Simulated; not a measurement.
# C₅H₇F: single points with varied inputs

How do the results and run time of C₅H₇F respond when the settings are drawn wide?

Computed with an electronic-structure code, Gaussian basis. Level: the settings change from run to run.

## 1. The molecule

The geometry comes from an earlier relaxation with PBE0-D4 in a triple-zeta def2 set; it is a stationary point, not always the lowest conformer.

SMILES `FC1=CCCC1`, 13 atoms, charge 0, spin multiplicity 1.

Atoms are counted from 1 here; the program's logs count them from 0.

Bond lengths: F1–C2 1.334 Å, C2–C3 1.324 Å, C2–C6 1.490 Å, C3–C4 1.499 Å, C3–H7 1.082 Å, C4–C5 1.544 Å, C4–H8 1.093 Å, C4–H9 1.097 Å, C5–C6 1.536 Å, C5–H10 1.092 Å, C5–H11 1.090 Å, C6–H12 1.097 Å, C6–H13 1.093 Å. Angles: F1–C2–C3 125.8°, F1–C2–C6 119.1°, C3–C2–C6 115.1°, C2–C3–C4 109.7°, C2–C3–H7 125.2°, C4–C3–H7 125.0°, C3–C4–C5 103.5°, C3–C4–H8 112.9°, C3–C4–H9 110.6°, C5–C4–H8 111.8°, C5–C4–H9 111.7°, H8–C4–H9 106.4°, C4–C5–C6 106.1°, C4–C5–H10 109.1°, C4–C5–H11 112.6°, C6–C5–H10 109.0°, C6–C5–H11 112.7°, H10–C5–H11 107.3° and more.

## 2. B97/def2-TZVPD

This run has atoms shaken by 0.08 Å.

in.yaml

```yaml
crystal:
  periodic: [false, false, false]
  atoms:
    - {symbol: F, position_ang: [2.565844, 0.124068, -0.474033]}
    - {symbol: C, position_ang: [1.293721, -0.088039, -0.162194]}
    - {symbol: C, position_ang: [0.666953, -1.058988, 0.266580]}
    - {symbol: C, position_ang: [-0.685539, -0.953606, 0.358373]}
    - {symbol: C, position_ang: [-1.068193, 0.534652, -0.195644]}
    - {symbol: C, position_ang: [0.224349, 1.142752, -0.446951]}
    - {symbol: H, position_ang: [1.182262, -2.030507, 0.614003]}
    - {symbol: H, position_ang: [-1.414224, -1.746078, 0.129602]}
    - {symbol: H, position_ang: [-1.132668, -0.793355, 1.525125]}
    - {symbol: H, position_ang: [-1.311972, 0.312255, -1.381597]}
    - {symbol: H, position_ang: [-1.704140, 1.048574, 0.233525]}
    - {symbol: H, position_ang: [0.489149, 1.933419, 0.500549]}
    - {symbol: H, position_ang: [0.595771, 1.686807, -1.206967]}
basis:
  gaussian: {orbitals: def2-TZVPD}
hamiltonian: {xc: {name: B97}}
```

Command:

```bash
$ dft run in.yaml --threads 4 --pin off --events-out ev --progress --plain --max-ram 10444MiB
```

The program printed:

```text
Functional definition: B97
  name "B97"
  cite "Becke, J. Chem. Phys. 107, 8554 (1997) doi:10.1063/1.475007"
  parameter cx = 0.1943
  parameter cx0 = 0.8094
  parameter cx1 = 0.5073
  parameter cx2 = 0.7481
  parameter css0 = 0.1737
  parameter css1 = 2.3487
  parameter css2 = -2.4868
  parameter cos0 = 0.9454
  parameter cos1 = 0.7471
  parameter cos2 = -4.5961
  exchange = spin_sum(e_x_unif_s*poly(b97_u_x, cx0, cx1, cx2)) + cx*exact_x
  correlation = spin_sum(e_c_pw_same_spin*poly(b97_u_same, css0, css1, css2))
      + integral(e_c_pw_opposite_spin*poly(b97_u_opposite, cos0, cos1, cos2))
1424 factors; their error is unknown
mean field evaluation 1: about -7999.5674 eV, gradient 7.4e1 eV
mean field evaluation 2: about -7984.3275 eV, gradient 1.1e2 eV
mean field evaluation 4: about -8012.3205 eV, gradient 8.0e0 eV
mean field evaluation 8: about -8012.4171 eV, gradient 1.8e-1 eV
mean field evaluation 16: about -8012.3935 eV, gradient 1.0e-3 eV
mean field -8012.39347970 eV, -294.4500293835 hartree, gradient 2.3e-5 eV, S^2 0.000000; 0 other end points of the search recorded, 0 dependent functions left out
reference -8012.39351464 eV, -294.4500306676 hartree; 23, 23 occupied and 265, 265 virtual orbitals, 1424 factors
Total energy: -8012.39351464 eV, -294.4500306676 hartree
```

Run time: 11 s. Hardware: 4 threads of Arm Neoverse V1, shared host; peak memory 0.66 GiB.

## 3. rPW86-PBE/cc-pVDZ

Set apart from the defaults: coordinates scaled by 1.12, rVV10 dispersion.

in.yaml

```yaml
crystal:
  periodic: [false, false, false]
  atoms:
    - {symbol: F, position_ang: [2.907339, 0.238328, -0.373475]}
    - {symbol: C, position_ang: [1.448340, 0.016924, -0.141754]}
    - {symbol: C, position_ang: [0.829891, -1.237607, 0.350160]}
    - {symbol: C, position_ang: [-0.824895, -1.019443, 0.536068]}
    - {symbol: C, position_ang: [-1.130720, 0.473681, -0.281926]}
    - {symbol: C, position_ang: [0.385943, 1.280173, -0.385440]}
    - {symbol: H, position_ang: [1.433681, -2.248602, 0.634637]}
    - {symbol: H, position_ang: [-1.483231, -1.938562, 0.065358]}
    - {symbol: H, position_ang: [-1.122057, -0.954147, 1.726589]}
    - {symbol: H, position_ang: [-1.532858, 0.234673, -1.412043]}
    - {symbol: H, position_ang: [-1.985634, 1.146804, 0.272806]}
    - {symbol: H, position_ang: [0.532805, 2.132358, 0.486961]}
    - {symbol: H, position_ang: [0.564243, 1.836555, -1.461254]}
basis:
  gaussian: {orbitals: cc-pVDZ}
hamiltonian: {xc: {name: rPW86-PBE}, dispersion: rvv10}
output: {forces: true}
```

Launched as before.

The program printed:

```text
Functional definition: rPW86-PBE+rVV10
  name "rPW86-PBE+rVV10"
  cite "Murray, Lee & Langreth, J. Chem. Theory Comput. 5, 2754 (2009) doi:10.1021/ct900365q"
  cite "Perdew, Burke & Ernzerhof, Phys. Rev. Lett. 77, 3865 (1996) doi:10.1103/PhysRevLett.77.3865"
  cite "Vydrov & Van Voorhis, J. Chem. Phys. 133, 244103 (2010) doi:10.1063/1.3521275"
  cite "Sabatini, Gorni & de Gironcoli, Phys. Rev. B 87, 041108(R) (2013) doi:10.1103/PhysRevB.87.041108"
  parent "pbe"
  exchange = rpw86_x
  correlation = pbe_c + rvv10(6.3, 0.0093)
1442 factors; their error is unknown
mean field evaluation 1: about -8016.4963 eV, gradient 5.4e1 eV
mean field evaluation 2: about -7995.8831 eV, gradient 9.9e1 eV
mean field evaluation 4: about -8024.2632 eV, gradient 9.9e0 eV
mean field evaluation 8: about -8024.5255 eV, gradient 8.3e-2 eV
mean field evaluation 16: about -8024.4467 eV, gradient 4.4e-4 eV
mean field -8024.44674464 eV, -294.8929787002 hartree, gradient 4.1e-5 eV, S^2 0.000000; 0 other end points of the search recorded, 0 dependent functions left out
the calculation of the forces begins
reference -8024.44684501 eV, -294.8929823889 hartree; 23, 23 occupied and 96, 96 virtual orbitals, 1442 factors
Total energy: -8024.44684501 eV, -294.8929823889 hartree
Atom 0 at     2.907339     0.238328    -0.373475 Å, force    -3.497965    -0.587378     0.564053 eV/Å
Atom 1 at     1.448340     0.016924    -0.141754 Å, force    -1.418806    -1.784191     0.899078 eV/Å
Atom 2 at     0.829891    -1.237607     0.350160 Å, force     0.761198     2.765486    -0.853198 eV/Å
Atom 3 at    -0.824895    -1.019443     0.536068 Å, force     0.517195     0.192019    -0.071661 eV/Å
Atom 4 at    -1.130720     0.473681    -0.281926 Å, force     0.222390    -0.168285    -0.211980 eV/Å
Atom 5 at     0.385943     1.280173    -0.385440 Å, force     0.317383    -0.507170     0.182206 eV/Å
Atom 6 at     1.433681    -2.248602     0.634637 Å, force    -1.428827     2.431053    -0.693071 eV/Å
Atom 7 at    -1.483231    -1.938562     0.065358 Å, force     1.549564     2.054397     0.933522 eV/Å
Atom 8 at    -1.122057    -0.954147     1.726589 Å, force     0.735164    -0.053663    -2.619167 eV/Å
Atom 9 at    -1.532858     0.234673    -1.412043 Å, force     0.987611     0.490988     2.508960 eV/Å
Atom 10 at    -1.985634     1.146804     0.272806 Å, force     2.014239    -1.496022    -1.132352 eV/Å
Atom 11 at     0.532805     2.132358     0.486961 Å, force    -0.354544    -1.972943    -1.871716 eV/Å
Atom 12 at     0.564243     1.836555    -1.461254 Å, force    -0.404603    -1.364290     2.365328 eV/Å
Dipole moment:    -0.416678     0.006550     0.053633 e Å
```

Run time: 4.8 s. Hardware: 4 threads of Arm Neoverse V1, shared host.

Largest force 3.592 eV/Å, dipole 2.02 D.

## 4. PBE0-DH/def2-SVP

Set apart from the defaults: atoms shaken by 0.08 Å, density fitting with cc-pVTZ-jkfit, high accuracy.

in.yaml

```yaml
crystal:
  periodic: [false, false, false]
  atoms:
    - {symbol: F, position_ang: [2.481810, 0.158192, -0.288548]}
    - {symbol: C, position_ang: [1.275094, -0.014063, -0.255539]}
    - {symbol: C, position_ang: [0.691605, -1.051673, 0.424122]}
    - {symbol: C, position_ang: [-0.782512, -0.968189, 0.515584]}
    - {symbol: C, position_ang: [-1.044534, 0.227971, -0.334398]}
    - {symbol: C, position_ang: [0.299046, 1.312978, -0.385231]}
    - {symbol: H, position_ang: [1.271291, -1.985637, 0.621008]}
    - {symbol: H, position_ang: [-1.218810, -1.825513, 0.171560]}
    - {symbol: H, position_ang: [-0.936863, -0.853104, 1.472803]}
    - {symbol: H, position_ang: [-1.188198, 0.242684, -1.328099]}
    - {symbol: H, position_ang: [-1.752701, 1.111436, 0.486702]}
    - {symbol: H, position_ang: [0.555627, 1.867456, 0.453131]}
    - {symbol: H, position_ang: [0.470815, 1.660119, -1.492554]}
basis:
  gaussian: {orbitals: def2-SVP, fitting: {mean_field: cc-pVTZ-jkfit}}
hamiltonian: {xc: {name: PBE0-DH}}
accuracy: high
output: {forces: true}
```

Same command.

The program printed:

```text
Functional definition: PBE0-DH
  name "PBE0-DH"
  cite "Brémond & Adamo, J. Chem. Phys. 135, 024106 (2011) doi:10.1063/1.3604569"
  cite "Perdew, Burke & Ernzerhof, Phys. Rev. Lett. 77, 3865 (1996) doi:10.1103/PhysRevLett.77.3865"
  parameter a = 1/2
  parameter c = 1/8
  exchange = (1 - a)*pbe_x + a*exact_x
  correlation = (1 - c)*pbe_c + c*(mp2_os + mp2_ss)
684 factors; integrals over basis functions are off by at most 1.4e-1 eV
mean field evaluation 1: about -7987.8738 eV, gradient 4.2e1 eV
mean field evaluation 2: about -7987.8743 eV, gradient 4.2e1 eV
mean field evaluation 4: about -7992.1727 eV, gradient 7.0e0 eV
mean field evaluation 8: about -7992.2867 eV, gradient 3.6e-2 eV
mean field evaluation 16: about -7992.2869 eV, gradient 2.7e-5 eV
mean field -7992.28693931 eV, -293.7111276529 hartree, gradient 6.3e-8 eV, S^2 0.000000; 0 other end points of the search recorded, 0 dependent functions left out
6 core orbitals not correlated: weight in the atoms' cores, before any rotation towards them, 1.000 or more for the frozen orbitals, at most 0.000 for the correlated occupied ones
reference -7992.28694090 eV, -293.7111277113 hartree; 17, 17 occupied and 96, 96 virtual orbitals, 684 factors
second order -29.31551397 eV of doubles, -0.00000000 eV of singles
the calculation of the forces begins
Total energy: -7995.95138014 eV, -293.8457933697 hartree
Atom 0 at     2.481810     0.158192    -0.288548 Å, force     6.585942     0.743712    -1.006132 eV/Å
Atom 1 at     1.275094    -0.014063    -0.255539 Å, force    -7.335325     0.691449     3.009984 eV/Å
Atom 2 at     0.691605    -1.051673     0.424122 Å, force     1.956410    -0.455321    -2.303461 eV/Å
Atom 3 at    -0.782512    -0.968189     0.515584 Å, force     3.615266     1.412528    -4.737743 eV/Å
Atom 4 at    -1.044534     0.227971    -0.334398 Å, force    -0.112721     7.858092     7.557094 eV/Å
Atom 5 at     0.299046     1.312978    -0.385231 Å, force     0.519709    -7.776779    -4.084814 eV/Å
Atom 6 at     1.271291    -1.985637     0.621008 Å, force    -0.358793     0.803448     0.209316 eV/Å
Atom 7 at    -1.218810    -1.825513     0.171560 Å, force    -1.638628    -2.581689    -1.045885 eV/Å
Atom 8 at    -0.936863    -0.853104     1.472803 Å, force    -1.900228     0.927076     5.595250 eV/Å
Atom 9 at    -1.188198     0.242684    -1.328099 Å, force    -1.848939    -0.809225    -3.739001 eV/Å
Atom 10 at    -1.752701     1.111436     0.486702 Å, force     0.990511    -2.987914    -3.421069 eV/Å
Atom 11 at     0.555627     1.867456     0.453131 Å, force     0.115639     1.934546     1.491500 eV/Å
Atom 12 at     0.470815     1.660119    -1.492554 Å, force    -0.588842     0.240077     2.474961 eV/Å
Dipole moment:    -0.104838    -0.036279    -0.000099 e Å
```

Run time: 11 s. Hardware: 4 threads of Arm Neoverse V1, shared host.

Largest force 10.903 eV/Å, dipole 0.53 D.

## 5. revPBE/def2-mTZVPP

This run has a point charge of -1.00 e beside it, D3(BJ) with three-body dispersion.

in.yaml

```yaml
crystal:
  periodic: [false, false, false]
  atoms:
    - {symbol: F, position_ang: [2.595838, 0.212793, -0.333460]}
    - {symbol: C, position_ang: [1.293161, 0.015111, -0.126566]}
    - {symbol: C, position_ang: [0.740974, -1.105006, 0.312643]}
    - {symbol: C, position_ang: [-0.736513, -0.910217, 0.478632]}
    - {symbol: C, position_ang: [-1.009571, 0.422929, -0.251720]}
    - {symbol: C, position_ang: [0.344592, 1.143012, -0.344142]}
    - {symbol: H, position_ang: [1.280073, -2.007680, 0.566641]}
    - {symbol: H, position_ang: [-1.324313, -1.730859, 0.058356]}
    - {symbol: H, position_ang: [-1.001837, -0.851917, 1.541598]}
    - {symbol: H, position_ang: [-1.368623, 0.209530, -1.260753]}
    - {symbol: H, position_ang: [-1.772888, 1.023932, 0.243576]}
    - {symbol: H, position_ang: [0.475719, 1.903892, 0.434786]}
    - {symbol: H, position_ang: [0.503788, 1.639781, -1.304691]}
basis:
  gaussian: {orbitals: def2-mTZVPP, point_charges: [{charge: -1.00, position_ang: [5.936, -0.450, -0.107]}]}
hamiltonian: {xc: {name: revPBE}, dispersion: d3bjatm}
```

The command is unchanged.

The program printed:

```text
Functional definition: revPBE
  name "revPBE"
  cite "Zhang & Yang, Phys. Rev. Lett. 80, 890 (1998) doi:10.1103/PhysRevLett.80.890"
  cite "Perdew, Burke & Ernzerhof, Phys. Rev. Lett. 77, 3865 (1996) doi:10.1103/PhysRevLett.77.3865"
  parameter kappa = 1.245
  parameter beta = 0.06672455060314922
  exchange = pbe_x(kappa = kappa, mu = beta*pi^2/3)
  correlation = pbe_c(beta = beta)
1478 factors; their error is unknown
mean field evaluation 1: about -8000.2270 eV, gradient 8.0e1 eV
mean field evaluation 2: about -7966.9258 eV, gradient 1.4e2 eV
mean field evaluation 4: about -8015.1833 eV, gradient 1.6e1 eV
mean field evaluation 8: about -8015.6720 eV, gradient 3.1e-1 eV
mean field evaluation 16: about -8015.6316 eV, gradient 1.9e-3 eV
mean field -8015.63162000 eV, -294.5690288449 hartree, gradient 7.8e-5 eV, S^2 0.000000; 0 other end points of the search recorded, 0 dependent functions left out
reference -8015.63166393 eV, -294.5690304593 hartree; 23, 23 occupied and 131, 131 virtual orbitals, 1478 factors
Total energy: -8016.36228521 eV, -294.5958802959 hartree
```

Wall time 1.5 s (4 threads of Arm Neoverse V1, shared host).

## 6. HSE06/aug-cc-pVDZ

This run has a point charge of 0.50 e beside it, the search for lower states set to off.

in.yaml, as its differences from that of step 5:

```diff
@@ -17,3 +17,5 @@
 basis:
-  gaussian: {orbitals: def2-mTZVPP, point_charges: [{charge: -1.00, position_ang: [5.936, -0.450, -0.107]}]}
-hamiltonian: {xc: {name: revPBE}, dispersion: d3bjatm}
+  gaussian: {orbitals: aug-cc-pVDZ, point_charges: [{charge: 0.50, position_ang: [5.589, 0.508, -0.768]}]}
+hamiltonian: {xc: {name: HSE06}}
+scf: {lower_state_search: off}
+output: {forces: true}
```

The command is unchanged.

The program printed:

```text
Functional definition: HSE06
  name "HSE06"
  cite "Heyd, Scuseria & Ernzerhof, J. Chem. Phys. 118, 8207 (2003) doi:10.1063/1.1564060"
  cite "Krukau, Vydrov, Izmaylov & Scuseria, J. Chem. Phys. 125, 224106 (2006) doi:10.1063/1.2404663"
  cite "Heyd & Scuseria, J. Chem. Phys. 120, 7274 (2004) doi:10.1063/1.1668634"
  cite "Ernzerhof & Perdew, J. Chem. Phys. 109, 3313 (1998) doi:10.1063/1.476928"
  cite "Perdew, Burke & Ernzerhof, Phys. Rev. Lett. 77, 3865 (1996) doi:10.1103/PhysRevLett.77.3865"
  parent pbe
  parameter a = 0.25
  parameter omega = 0.11/bohr
  # The whole range is PBE's own exchange, as in plane waves. The composition of these papers is wPBEh.
  exchange = pbe_x - a*pbe_x_sr(omega) + a*exact_x_sr(omega)
  correlation = pbe_c
these checks for a lower state are left out or cut short: stability, starts, cluster_reference, orbital_swaps, neighbouring_geometries, increment
1786 factors; their error is unknown
269 factors; integrals over basis functions are off by at most 2.6e-7 eV
mean field evaluation 1: about -7994.6607 eV, gradient 7.1e1 eV
mean field evaluation 2: about -7981.4744 eV, gradient 1.0e2 eV
mean field evaluation 4: about -8007.1928 eV, gradient 7.9e0 eV
mean field evaluation 8: about -8007.3108 eV, gradient 3.9e-1 eV
mean field evaluation 16: about -8007.3111 eV, gradient 2.5e-4 eV
mean field -8007.31112682 eV, -294.2632563603 hartree, gradient 4.9e-6 eV, S^2 0.000000; 0 other end points of the search recorded, 0 dependent functions left out
the calculation of the forces begins
reference -8007.31122385 eV, -294.2632599260 hartree; 23, 23 occupied and 178, 178 virtual orbitals, 1786 factors
Total energy: -8007.31122385 eV, -294.2632599260 hartree
Atom 0 at     2.595838     0.212793    -0.333460 Å, force     1.100840     0.132297    -0.157701 eV/Å
Atom 1 at     1.293161     0.015111    -0.126566 Å, force    -0.852506     0.170234     0.016465 eV/Å
Atom 2 at     0.740974    -1.105006     0.312643 Å, force    -0.073642    -0.252383     0.103287 eV/Å
Atom 3 at    -0.736513    -0.910217     0.478632 Å, force    -0.002724     0.073906    -0.041735 eV/Å
Atom 4 at    -1.009571     0.422929    -0.251720 Å, force     0.066075    -0.043129     0.016378 eV/Å
Atom 5 at     0.344592     1.143012    -0.344142 Å, force     0.028044    -0.002080     0.001568 eV/Å
Atom 6 at     1.280073    -2.007680     0.566641 Å, force     0.112433    -0.236643     0.068051 eV/Å
Atom 7 at    -1.324313    -1.730859     0.058356 Å, force    -0.078535    -0.147621    -0.072233 eV/Å
Atom 8 at    -1.001837    -0.851917     1.541598 Å, force    -0.018177    -0.000499     0.176190 eV/Å
Atom 9 at    -1.368623     0.209530    -1.260753 Å, force    -0.063866    -0.032225    -0.180392 eV/Å
Atom 10 at    -1.772888     1.023932     0.243576 Å, force    -0.122951     0.112789     0.098447 eV/Å
Atom 11 at     0.475719     1.903892     0.434786 Å, force     0.013612     0.141909     0.144000 eV/Å
Atom 12 at     0.503788     1.639781    -1.304691 Å, force     0.011966     0.098346    -0.190277 eV/Å
Dipole moment:    -0.529578    -0.012827     0.076511 e Å
Checks for a lower state left out: stability, starts, cluster_reference, orbital_swaps, neighbouring_geometries, increment
```

Wall time 4 s (4 threads of Arm Neoverse V1, shared host); peak memory 0.64 GiB.

Largest force 1.120 eV/Å, dipole 2.57 D.

## 7. SVWN5/aug-pcseg-2

Options: charge +1, multiplicity 2, restricted open-shell orbitals, coordinates scaled by 0.92.

in.yaml

```yaml
crystal:
  periodic: [false, false, false]
  atoms:
    - {symbol: F, position_ang: [2.388171, 0.195770, -0.306783]}
    - {symbol: C, position_ang: [1.189708, 0.013902, -0.116441]}
    - {symbol: C, position_ang: [0.681696, -1.016605, 0.287631]}
    - {symbol: C, position_ang: [-0.677592, -0.837400, 0.440342]}
    - {symbol: C, position_ang: [-0.928806, 0.389095, -0.231582]}
    - {symbol: C, position_ang: [0.317025, 1.051571, -0.316611]}
    - {symbol: H, position_ang: [1.177667, -1.847066, 0.521309]}
    - {symbol: H, position_ang: [-1.218368, -1.592390, 0.053687]}
    - {symbol: H, position_ang: [-0.921690, -0.783764, 1.418270]}
    - {symbol: H, position_ang: [-1.259133, 0.192767, -1.159892]}
    - {symbol: H, position_ang: [-1.631057, 0.942018, 0.224090]}
    - {symbol: H, position_ang: [0.437661, 1.751580, 0.400004]}
    - {symbol: H, position_ang: [0.463485, 1.508599, -1.200316]}
basis:
  gaussian: {orbitals: aug-pcseg-2}
total_charge: 1
magnetization: {spin_polarized: false, initial_magnetization: 1}
hamiltonian: {xc: {name: SVWN5}}
```

Launched as before.

The program printed:

```text
Functional definition: SVWN5
  name "SVWN5"
  cite "Dirac, Proc. Camb. Phil. Soc. 26, 376 (1930) doi:10.1017/S0305004100016108"
  cite "Slater, Phys. Rev. 81, 385 (1951) doi:10.1103/PhysRev.81.385"
  cite "Vosko, Wilk & Nusair, Can. J. Phys. 58, 1200 (1980) doi:10.1139/p80-159"
  exchange = slater_x
  correlation = vwn5_c
1638 factors; their error is unknown
mean field evaluation 1: about -7908.2578 eV, gradient 1.2e2 eV
mean field evaluation 2: about -7827.5672 eV, gradient 2.1e2 eV
mean field evaluation 4: about -7937.1289 eV, gradient 3.6e1 eV
mean field evaluation 8: about -7940.3898 eV, gradient 4.2e-1 eV
mean field evaluation 16: about -7940.3133 eV, gradient 1.2e-3 eV
mean field -7940.31331414 eV, -291.8011321569 hartree, gradient 6.3e-5 eV, S^2 0.750000; 0 other end points of the search recorded, 1 dependent functions left out
reference -7940.31336166 eV, -291.8011339031 hartree; 23, 22 occupied and 413, 414 virtual orbitals, 1638 factors
Total energy: -7940.31336166 eV, -291.8011339031 hartree
```

Run time: 7 s. Hardware: 4 threads of Arm Neoverse V1, shared host; peak memory 1.2 GiB.

## 8. SVWN5/aug-cc-pVDZ

This run has coordinates scaled by 0.96.

in.yaml

```yaml
crystal:
  periodic: [false, false, false]
  atoms:
    - {symbol: F, position_ang: [2.492005, 0.204281, -0.320122]}
    - {symbol: C, position_ang: [1.241434, 0.014506, -0.121503]}
    - {symbol: C, position_ang: [0.711335, -1.060806, 0.300137]}
    - {symbol: C, position_ang: [-0.707053, -0.873809, 0.459487]}
    - {symbol: C, position_ang: [-0.969189, 0.406012, -0.241651]}
    - {symbol: C, position_ang: [0.330809, 1.097291, -0.330377]}
    - {symbol: H, position_ang: [1.228870, -1.927373, 0.543975]}
    - {symbol: H, position_ang: [-1.271341, -1.661624, 0.056022]}
    - {symbol: H, position_ang: [-0.961763, -0.817841, 1.479934]}
    - {symbol: H, position_ang: [-1.313878, 0.201148, -1.210323]}
    - {symbol: H, position_ang: [-1.701972, 0.982975, 0.233833]}
    - {symbol: H, position_ang: [0.456690, 1.827736, 0.417395]}
    - {symbol: H, position_ang: [0.483636, 1.574190, -1.252503]}
basis:
  gaussian: {orbitals: aug-cc-pVDZ}
hamiltonian: {xc: {name: SVWN5}}
```

Same command.

The program printed:

```text
Functional definition: SVWN5
  name "SVWN5"
  cite "Dirac, Proc. Camb. Phil. Soc. 26, 376 (1930) doi:10.1017/S0305004100016108"
  cite "Slater, Phys. Rev. 81, 385 (1951) doi:10.1103/PhysRev.81.385"
  cite "Vosko, Wilk & Nusair, Can. J. Phys. 58, 1200 (1980) doi:10.1139/p80-159"
  exchange = slater_x
  correlation = vwn5_c
1786 factors; their error is unknown
mean field evaluation 1: about -7925.0625 eV, gradient 9.8e1 eV
mean field evaluation 2: about -7813.5519 eV, gradient 2.3e2 eV
mean field evaluation 4: about -7948.2222 eV, gradient 1.7e1 eV
mean field evaluation 8: about -7948.8029 eV, gradient 1.7e-1 eV
mean field evaluation 16: about -7948.7462 eV, gradient 3.4e-4 eV
mean field -7948.74617897 eV, -292.1110342234 hartree, gradient 3.9e-5 eV, S^2 0.000000; 0 other end points of the search recorded, 0 dependent functions left out
reference -7948.74630131 eV, -292.1110387193 hartree; 23, 23 occupied and 178, 178 virtual orbitals, 1786 factors
Total energy: -7948.74630131 eV, -292.1110387193 hartree
```

Run time: 1.8 s. Hardware: 4 threads of Arm Neoverse V1, shared host.

(Continued in part 2 of 2.)
